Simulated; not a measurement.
# Si2 (singlet): from Hartree-Fock to the top rungs at distance Si1–Si2 = 3.720 Å, cc-pVDZ

Aim: climb from Hartree-Fock through coupled cluster and multireference methods for Si2 (singlet) at one geometry and basis, and see what each rung misses.

Computed with an electronic-structure code, Gaussian basis. Level: cc-pVDZ, core rule «outside noble gas», up to 10 orbitals frozen.

Plan: UHF; CCSD(T) on RHF; CCSD(T) on UHF; BCCD(T) on RHF; CISD; CCSDT(Q) on RHF; CCSDT(Q) on UHF; CCSDTQ on RHF; CASSCF and MRCISD+Q, 2 electrons in 2 orbitals; CASSCF and NEVPT2, 2 electrons in 2 orbitals; CASSCF and MRCISD+Q, 8 electrons in 8 orbitals; CASSCF and NEVPT2, 8 electrons in 8 orbitals.

25 further runs of the same task are left out: 1 for a known fault of the program, 16 that didn't finish, 8 set aside as unsound or not needed.

### Step 1. The geometry

The geometry derives from a PBE0/def2-TZVP stationary point (not a proven minimum). One bond is set to the value named and the two fragments are kept rigid.

2 atoms, charge 0, spin multiplicity 1.

Atoms are counted from 1 here; the program's logs count them from 0.

No contacts short enough for the rule that draws bonds.

Coordinates:

```tsv
atom	x (Å)	y (Å)	z (Å)
Si1	0.0000	0.0000	0.0000
Si2	0.0000	0.0000	3.7200
```

In the tables R marks a restricted determinant and U an unrestricted one; 'pair' is the active space of 2 electrons in 2 orbitals; 'valence' is the active space of 8 electrons in 8 orbitals; energies count from the table's Hartree-Fock row.

### Step 2. UHF

Contents of in.yaml:

```yaml
crystal:
  periodic: [false, false, false]
  atoms:
    - {symbol: Si, position_ang: [0.000000, 0.000000, 0.000000]}
    - {symbol: Si, position_ang: [0.000000, 0.000000, 3.720000]}
basis:
  gaussian: {orbitals: cc-pVDZ}
magnetization: {spin_polarized: true, initial_magnetization: 0}
hamiltonian: {xc: hf}
output: {orbitals: {seedname: orbitals}}
```

The run is started by

```sh
> dft run in.yaml --threads 1 --pin off --events-out ev --progress --plain --max-ram 2393MiB
```

Standard output (excerpt; [...] marks lines left out):

```text
Functional definition: HF
  name "HF"
  cite "Fock, Z. Phys. 61, 126 (1930) doi:10.1007/BF01340294"
  parent pbe
[...]
372 factors; integrals over basis functions are off by at most 4.5e-4 eV
[...]
mean field -15720.09631428 eV, -577.7028840857 hartree, gradient 9.5e-6 eV, S^2 1.987849; 15 other end points of the search recorded, 0 dependent functions left out
reference -15720.09631428 eV, -577.7028840857 hartree; 14, 14 occupied and 22, 22 virtual orbitals, 372 factors
Total energy: -15720.09631428 eV, -577.7028840857 hartree
```

Run time: 2.7 s. Hardware: 1 thread of Arm Neoverse V1, shared host.

From the report: ⟨S²⟩ of the determinant 1.988 (pure singlet: 0.00). The determinant is far from a pure spin state, so its energy mixes those of several spin states (harmless only where they are near-degenerate, as at dissociation).

The unrestricted solution breaks the spin symmetry, so the restricted determinant is unstable here.

### Step 3. CCSD(T) on RHF

Contents of in.yaml:

```yaml
crystal:
  periodic: [false, false, false]
  atoms:
    - {symbol: Si, position_ang: [0.000000, 0.000000, 0.000000]}
    - {symbol: Si, position_ang: [0.000000, 0.000000, 3.720000]}
basis:
  gaussian: {orbitals: cc-pVDZ}
magnetization: {spin_polarized: false}
correlation: {method: ccsd_t, electrons: outside_noble_gas}
```

Launched as before.

Standard output (excerpt; [...] marks lines left out):

```text
Functional definition: HF
  name "HF"
  cite "Fock, Z. Phys. 61, 126 (1930) doi:10.1007/BF01340294"
  parent pbe
[...]
372 factors; integrals over basis functions are off by at most 4.5e-4 eV
[...]
mean field -15717.05880771 eV, -577.5912577784 hartree, gradient 9.6e-8 eV, S^2 0.000000; 22 other end points of the search recorded, 0 dependent functions left out; unrestricted orbitals would lower it
[...]
determinant -15717.05880771 eV, -577.5912577784 hartree, with singles and doubles -15721.46098687 eV, -577.7530348784 hartree
determinant -15716.61477522 eV, -577.5749398850 hartree, with singles and doubles -15721.29126384 eV, -577.7467976721 hartree
determinant -15716.37546900 eV, -577.5661455439 hartree, with singles and doubles -15721.15583293 eV, -577.7418206779 hartree
determinant -15716.22816291 eV, -577.5607321450 hartree, with singles and doubles -15722.79231003 eV, -577.8019601021 hartree
[...]
determinant -15716.22816291 eV, -577.5607321450 hartree, with singles and doubles -15722.87940789 eV, -577.8051608897 hartree
determinant -15716.22816291 eV, -577.5607321450 hartree, with singles and doubles -15722.87940249 eV, -577.8051606912 hartree
unrestricted determinant -15720.09631425 eV, -577.7028840848 hartree, S^2 1.9879
10 core orbitals not correlated: weight in the atoms' cores, before any rotation towards them, 1.000 or more for the frozen orbitals, at most 0.000 for the correlated occupied ones
reference -15716.22816291 eV, -577.5607321450 hartree; 4, 4 occupied and 22, 22 virtual orbitals, 372 factors
second order -6.12110168 eV of doubles, -0.00000000 eV of singles
cycle   1  -5.37047626 eV  change    -1.1e0 eV  update   1.4e-1
[...]
cycle  20  -6.65123511 eV  change    3.7e-6 eV  update   2.0e-6
perturbative correction -0.87329616 eV, -0.0320930421 hartree
WARN: these amplitudes may be one of several solutions (largest doubles amplitude 0.53, level shift 4.07 eV)
Total energy: -15723.75269419 eV, -577.8372535690 hartree
```

Wall time 7.5 s (1 thread of Arm Neoverse V1, shared host).

From the report: correlation -7.5245 eV; T1 0.037; largest double amplitude 0.53. The report flags that the cluster equations may have other roots.

### Step 4. CCSD(T) on UHF

Edit in.yaml of step 3 so:

```diff
@@ -7,3 +7,3 @@
   gaussian: {orbitals: cc-pVDZ}
-magnetization: {spin_polarized: false}
+magnetization: {spin_polarized: true, initial_magnetization: 0}
 correlation: {method: ccsd_t, electrons: outside_noble_gas}
```

Launched as before.

Standard output (excerpt; [...] marks lines left out):

```text
Functional definition: HF
  name "HF"
  cite "Fock, Z. Phys. 61, 126 (1930) doi:10.1007/BF01340294"
  parent pbe
[...]
372 factors; integrals over basis functions are off by at most 4.5e-4 eV
[...]
mean field -15720.09631430 eV, -577.7028840864 hartree, gradient 2.7e-10 eV, S^2 1.987847; 50 other end points of the search recorded, 0 dependent functions left out
determinant -15720.09631430 eV, -577.7028840864 hartree, with singles and doubles -15723.65436601 eV, -577.8336400752 hartree
determinant -15720.09596165 eV, -577.7028711268 hartree, with singles and doubles -15723.62833966 eV, -577.8326836243 hartree
determinant -15720.02149521 eV, -577.7001345358 hartree, with singles and doubles -15723.63578555 eV, -577.8329572557 hartree
determinant -15719.95513615 eV, -577.6976958853 hartree, with singles and doubles -15723.49146698 eV, -577.8276536460 hartree
[...]
determinant -15720.02149521 eV, -577.7001345358 hartree, with singles and doubles -15723.63982557 eV, -577.8331057238 hartree
determinant -15719.95513615 eV, -577.6976958853 hartree, with singles and doubles -15723.49128394 eV, -577.8276469196 hartree
determinant -15718.93067558 eV, -577.6600476537 hartree, with singles and doubles -15723.48157835 eV, -577.8272902457 hartree
determinant -15716.22816291 eV, -577.5607321450 hartree, with singles and doubles -15722.79204089 eV, -577.8019502116 hartree
10 core orbitals not correlated: weight in the atoms' cores, before any rotation towards them, 1.000 or more for the frozen orbitals, at most 0.000 for the correlated occupied ones
reference -15720.09631430 eV, -577.7028840864 hartree; 4, 4 occupied and 22, 22 virtual orbitals, 372 factors
second order -2.51643452 eV of doubles, -0.00000000 eV of singles
cycle   1  -3.56397206 eV  change   -2.3e-6 eV  update   5.8e-6
perturbative correction -0.07737597 eV, -0.0028435146 hartree
Total energy: -15723.73766233 eV, -577.8367011584 hartree
```

Run time: 19 s. Hardware: 1 thread of Arm Neoverse V1, shared host.

From the report: ⟨S²⟩ of the determinant 1.988 (pure singlet: 0.00); correlation -3.6413 eV; T1 0.064; largest double amplitude 0.10. The determinant is far from a pure spin state, so its energy mixes those of several spin states (harmless only where they are near-degenerate, as at dissociation).

### Step 5. BCCD(T) on RHF

Contents of in.yaml:

```yaml
crystal:
  periodic: [false, false, false]
  atoms:
    - {symbol: Si, position_ang: [0.000000, 0.000000, 0.000000]}
    - {symbol: Si, position_ang: [0.000000, 0.000000, 3.720000]}
basis:
  gaussian: {orbitals: cc-pVDZ}
magnetization: {spin_polarized: false}
correlation: {method: bccd_t, electrons: outside_noble_gas}
```

Same command.

Standard output (excerpt; [...] marks lines left out):

```text
Functional definition: HF
  name "HF"
  cite "Fock, Z. Phys. 61, 126 (1930) doi:10.1007/BF01340294"
  parent pbe
[...]
372 factors; integrals over basis functions are off by at most 4.5e-4 eV
[...]
mean field -15717.05880771 eV, -577.5912577784 hartree, gradient 9.6e-8 eV, S^2 0.000000; 22 other end points of the search recorded, 0 dependent functions left out; unrestricted orbitals would lower it
[...]
determinant -15717.05880771 eV, -577.5912577784 hartree, with singles and doubles -15721.46098687 eV, -577.7530348784 hartree
determinant -15716.61477522 eV, -577.5749398850 hartree, with singles and doubles -15721.29126384 eV, -577.7467976721 hartree
determinant -15716.37546900 eV, -577.5661455439 hartree, with singles and doubles -15721.15583293 eV, -577.7418206779 hartree
determinant -15716.22816291 eV, -577.5607321450 hartree, with singles and doubles -15722.79231003 eV, -577.8019601021 hartree
[...]
determinant -15716.22816291 eV, -577.5607321450 hartree, with singles and doubles -15722.87940789 eV, -577.8051608897 hartree
determinant -15716.22816291 eV, -577.5607321450 hartree, with singles and doubles -15722.87940249 eV, -577.8051606912 hartree
unrestricted determinant -15720.09631425 eV, -577.7028840848 hartree, S^2 1.9879
10 core orbitals not correlated: weight in the atoms' cores, before any rotation towards them, 1.000 or more for the frozen orbitals, at most 0.000 for the correlated occupied ones
reference -15716.22816291 eV, -577.5607321450 hartree; 4, 4 occupied and 22, 22 virtual orbitals, 372 factors
second order -6.12110168 eV of doubles, -0.00000000 eV of singles
cycle   1  -6.59867522 eV  change    5.3e-2 eV  update   1.4e-2
[...]
cycle  13  -6.62307565 eV  change    1.0e-6 eV  update   3.5e-6
perturbative correction -0.93364859 eV, -0.0343109527 hartree
WARN: these amplitudes may be one of several solutions (largest doubles amplitude 0.54, level shift 4.07 eV)
Total energy: -15723.78488715 eV, -577.8384366385 hartree
```

It took 8 s on 1 thread of Arm Neoverse V1, shared host.

From the report: correlation -7.5567 eV; largest double amplitude 0.54. The report flags that the cluster equations may have other roots.

### Step 6. CISD

Edit in.yaml of step 5 so:

```diff
@@ -7,3 +7,2 @@
   gaussian: {orbitals: cc-pVDZ}
-magnetization: {spin_polarized: false}
-correlation: {method: bccd_t, electrons: outside_noble_gas}
+correlation: {active_space: {ras: {orbitals: [4, 0, 22], electrons: 8, max_holes: 2, max_particles: 2}, fixed_orbitals: true}}
```

The command is unchanged.

Standard output (excerpt; [...] marks lines left out):

```text
Functional definition: HF
  name "HF"
  cite "Fock, Z. Phys. 61, 126 (1930) doi:10.1007/BF01340294"
  parent pbe
[...]
372 factors; integrals over basis functions are off by at most 4.5e-4 eV
[...]
mean field -15717.05880771 eV, -577.5912577784 hartree, gradient 9.6e-8 eV, S^2 0.000000; 20 other end points of the search recorded, 0 dependent functions left out
reference -15717.05880771 eV, -577.5912577784 hartree; 14, 14 occupied and 22, 22 virtual orbitals, 372 factors
state -15721.27085189 eV, -577.7460475470 hartree
Total energy: -15721.27085189 eV, -577.7460475470 hartree
```

Run time: 1.5 s. Hardware: 1 thread of Arm Neoverse V1, shared host.

From the report: 2,923 determinants.

### Step 7. CCSDT(Q) on RHF

Contents of in.yaml:

```yaml
crystal:
  periodic: [false, false, false]
  atoms:
    - {symbol: Si, position_ang: [0.000000, 0.000000, 0.000000]}
    - {symbol: Si, position_ang: [0.000000, 0.000000, 3.720000]}
basis:
  gaussian: {orbitals: cc-pVDZ}
magnetization: {spin_polarized: false}
correlation: {method: ccsdt_q, electrons: outside_noble_gas}
```

Same command.

Standard output (excerpt; [...] marks lines left out):

```text
Functional definition: HF
  name "HF"
  cite "Fock, Z. Phys. 61, 126 (1930) doi:10.1007/BF01340294"
  parent pbe
[...]
650 factors; integrals over basis functions are off by at most 9.6e-8 eV
[...]
mean field -15717.05884732 eV, -577.5912592339 hartree, gradient 4.2e-8 eV, S^2 0.000000; 23 other end points of the search recorded, 0 dependent functions left out; unrestricted orbitals would lower it
[...]
determinant -15717.05884732 eV, -577.5912592339 hartree, with singles and doubles -15721.46110134 eV, -577.7530390851 hartree
determinant -15717.03653946 eV, -577.5904394353 hartree, with singles and doubles -15721.64687590 eV, -577.7598661745 hartree
determinant -15716.61478765 eV, -577.5749403421 hartree, with singles and doubles -15721.29131612 eV, -577.7467995936 hartree
determinant -15716.37549274 eV, -577.5661464163 hartree, with singles and doubles -15721.15592629 eV, -577.7418241091 hartree
[...]
determinant -15716.22820029 eV, -577.5607335185 hartree, with singles and doubles -15722.87940753 eV, -577.8051608762 hartree
determinant -15716.22820029 eV, -577.5607335185 hartree, with singles and doubles -15722.87941035 eV, -577.8051609799 hartree
unrestricted determinant -15720.09633005 eV, -577.7028846654 hartree, S^2 1.9879
10 core orbitals not correlated: weight in the atoms' cores, before any rotation towards them, 1.000 or more for the frozen orbitals, at most 0.000 for the correlated occupied ones
reference -15716.22820029 eV, -577.5607335185 hartree; 4, 4 occupied and 22, 22 virtual orbitals, 650 factors
second order -6.12111517 eV of doubles, -0.00000000 eV of singles
cycle   1  -5.37048838 eV  change    -1.1e0 eV  update   1.5e-1
[...]
cycle  40  -7.68713308 eV  change   -2.0e-7 eV  update   2.6e-7
perturbative correction -0.01193830 eV, -0.0004387244 hartree
WARN: these amplitudes may be one of several solutions (largest doubles amplitude 0.73, level shift 4.07 eV)
Total energy: -15723.92727167 eV, -577.8436691732 hartree
```

It took 12 s on 1 thread of Arm Neoverse V1, shared host.

From the report: correlation -7.6991 eV; T1 0.041; largest double amplitude 0.73. The report flags that the cluster equations may have other roots.

### Step 8. CCSDT(Q) on UHF

Edit in.yaml of step 7 so:

```diff
@@ -7,3 +7,3 @@
   gaussian: {orbitals: cc-pVDZ}
-magnetization: {spin_polarized: false}
+magnetization: {spin_polarized: true, initial_magnetization: 0}
 correlation: {method: ccsdt_q, electrons: outside_noble_gas}
```

Launched as before.

Standard output (excerpt; [...] marks lines left out):

```text
Functional definition: HF
  name "HF"
  cite "Fock, Z. Phys. 61, 126 (1930) doi:10.1007/BF01340294"
  parent pbe
[...]
650 factors; integrals over basis functions are off by at most 9.6e-8 eV
[...]
mean field -15720.09633006 eV, -577.7028846657 hartree, gradient 1.9e-10 eV, S^2 1.987849; 60 other end points of the search recorded, 0 dependent functions left out
determinant -15720.09633006 eV, -577.7028846657 hartree, with singles and doubles -15723.65439620 eV, -577.8336411844 hartree
determinant -15720.09597818 eV, -577.7028717342 hartree, with singles and doubles -15723.62837026 eV, -577.8326847490 hartree
determinant -15720.05336536 eV, -577.7013057422 hartree, with singles and doubles -15723.66383370 eV, -577.8339880065 hartree
determinant -15720.02150713 eV, -577.7001349737 hartree, with singles and doubles -15723.63581071 eV, -577.8329581805 hartree
[...]
determinant -15720.02150713 eV, -577.7001349737 hartree, with singles and doubles -15723.63985093 eV, -577.8331066558 hartree
determinant -15719.95515869 eV, -577.6976967135 hartree, with singles and doubles -15723.49131850 eV, -577.8276481895 hartree
determinant -15718.93070864 eV, -577.6600488687 hartree, with singles and doubles -15723.48160334 eV, -577.8272911641 hartree
10 core orbitals not correlated: weight in the atoms' cores, before any rotation towards them, 1.000 or more for the frozen orbitals, at most 0.000 for the correlated occupied ones
reference -15720.05336541 eV, -577.7013057438 hartree; 4, 4 occupied and 22, 22 virtual orbitals, 650 factors
second order -2.54293253 eV of doubles, -0.00000000 eV of singles
cycle   1  -3.24787200 eV  change   -7.0e-1 eV  update   8.4e-2
[...]
cycle   5  -3.79082503 eV  change    3.1e-7 eV  update   1.7e-7
perturbative correction -0.01715508 eV, -0.0006304375 hartree
Total energy: -15723.86134552 eV, -577.8412464317 hartree
```

Run time: 49 s. Hardware: 1 thread of Arm Neoverse V1, shared host.

From the report: ⟨S²⟩ of the determinant 1.889 (pure singlet: 0.00); correlation -3.8080 eV; T1 0.054; largest double amplitude 0.31. The determinant is far from a pure spin state, so its energy mixes those of several spin states (harmless only where they are near-degenerate, as at dissociation).

### Step 9. CCSDTQ on RHF

Contents of in.yaml:

```yaml
crystal:
  periodic: [false, false, false]
  atoms:
    - {symbol: Si, position_ang: [0.000000, 0.000000, 0.000000]}
    - {symbol: Si, position_ang: [0.000000, 0.000000, 3.720000]}
basis:
  gaussian: {orbitals: cc-pVDZ}
magnetization: {spin_polarized: false}
correlation: {method: ccsdtq, electrons: outside_noble_gas}
```

Same command.

Standard output (excerpt; [...] marks lines left out):

```text
Functional definition: HF
  name "HF"
  cite "Fock, Z. Phys. 61, 126 (1930) doi:10.1007/BF01340294"
  parent pbe
[...]
650 factors; integrals over basis functions are off by at most 9.6e-8 eV
[...]
mean field -15717.05884732 eV, -577.5912592339 hartree, gradient 4.2e-8 eV, S^2 0.000000; 23 other end points of the search recorded, 0 dependent functions left out; unrestricted orbitals would lower it
[...]
determinant -15717.05884732 eV, -577.5912592339 hartree, with singles and doubles -15721.46110134 eV, -577.7530390851 hartree
determinant -15717.03653946 eV, -577.5904394353 hartree, with singles and doubles -15721.64687590 eV, -577.7598661745 hartree
determinant -15716.61478765 eV, -577.5749403421 hartree, with singles and doubles -15721.29131612 eV, -577.7467995936 hartree
determinant -15716.37549274 eV, -577.5661464163 hartree, with singles and doubles -15721.15592629 eV, -577.7418241091 hartree
[...]
determinant -15714.58925128 eV, -577.5005032532 hartree, with singles and doubles -15721.47809023 eV, -577.7536634154 hartree
determinant -15716.22820029 eV, -577.5607335185 hartree, with singles and doubles -15722.87940753 eV, -577.8051608762 hartree
determinant -15716.22820029 eV, -577.5607335185 hartree, with singles and doubles -15722.87941035 eV, -577.8051609799 hartree
unrestricted determinant -15720.09633005 eV, -577.7028846654 hartree, S^2 1.9879
10 core orbitals not correlated: weight in the atoms' cores, before any rotation towards them, 1.000 or more for the frozen orbitals, at most 0.000 for the correlated occupied ones
reference -15716.22820029 eV, -577.5607335185 hartree; 4, 4 occupied and 22, 22 virtual orbitals, 650 factors
second order -6.12111517 eV of doubles, -0.00000000 eV of singles
cycle   1  -5.37048838 eV  change    -1.1e0 eV  update   1.6e-1
[...]
cycle  61  -7.67728763 eV  change   -2.3e-8 eV  update   2.0e-7
WARN: these amplitudes may be one of several solutions (largest doubles amplitude 0.74, level shift 4.07 eV)
Total energy: -15723.90548792 eV, -577.8428686351 hartree
```

Wall time 1.7 min (1 thread of Arm Neoverse V1, shared host); peak memory 0.33 GiB.

From the report: correlation -7.6773 eV; T1 0.040; largest double amplitude 0.74. The report flags that the cluster equations may have other roots.

### Step 10. CASSCF and MRCISD+Q, 2 electrons in 2 orbitals

Edit in.yaml of step 9 so:

```diff
@@ -7,3 +7,2 @@
   gaussian: {orbitals: cc-pVDZ}
-magnetization: {spin_polarized: false}
-correlation: {method: ccsdtq, electrons: outside_noble_gas}
+correlation: {method: fic_mrcisd_q, electrons: outside_noble_gas, active_space: {window: {electrons: 2, orbitals: 2}}}
```

Same command.

Standard output (excerpt; [...] marks lines left out):

```text
Functional definition: HF
  name "HF"
  cite "Fock, Z. Phys. 61, 126 (1930) doi:10.1007/BF01340294"
  parent pbe
[...]
372 factors; integrals over basis functions are off by at most 4.5e-4 eV
[...]
mean field -15717.05880771 eV, -577.5912577784 hartree, gradient 1.9e-6 eV, S^2 0.000000; 19 other end points of the search recorded, 0 dependent functions left out; unrestricted orbitals would lower it
reference -15716.37546900 eV, -577.5661455439 hartree; 14, 14 occupied and 22, 22 virtual orbitals, 372 factors
state -15718.58336249 eV, -577.6472841332 hartree
contracted CI cycle   1: correlation 0.00000000 eV, 0.0000000000 hartree, residual 1.12e1 eV
contracted CI cycle   2: correlation -4.05848779 eV, -0.1491466752 hartree, residual 2.33e0 eV
contracted CI cycle   3: correlation -4.26937762 eV, -0.1568967337 hartree, residual 7.87e-1 eV
[...]
contracted CI cycle  14: correlation -3.94576224 eV, -0.1450040878 hartree, residual 1.24e-3 eV
contracted CI cycle  15: correlation -3.94576231 eV, -0.1450040903 hartree, residual 6.72e-4 eV
contracted CI cycle  16: correlation -3.94576233 eV, -0.1450040913 hartree, residual 4.63e-4 eV
contracted CI cycle  17: correlation -3.94576235 eV, -0.1450040919 hartree, residual 4.01e-4 eV
contracted CI cycle  18: correlation -3.94576236 eV, -0.1450040922 hartree, residual 2.53e-4 eV
contracted CI cycle  19: correlation -3.94576236 eV, -0.1450040923 hartree, residual 1.13e-4 eV
contracted CI cycle  20: correlation -3.94576236 eV, -0.1450040923 hartree, residual 4.57e-5 eV
contracted CI cycle  21: correlation -3.94576236 eV, -0.1450040923 hartree, residual 1.67e-5 eV
state -15717.56052373 eV, -577.6096955018 hartree; corrected -15722.67670952 eV, -577.7977118618 hartree
state -15718.58336249 eV, -577.6472841332 hartree; corrected -15723.84240947 eV, -577.8405505448 hartree
Total energy: -15723.84240947 eV, -577.8405505448 hartree
```

It took 4 s on 1 thread of Arm Neoverse V1, shared host.

From the report: 4 determinants; active occupations 1.00, 1.00.

(Continued in part 2 of 2.)
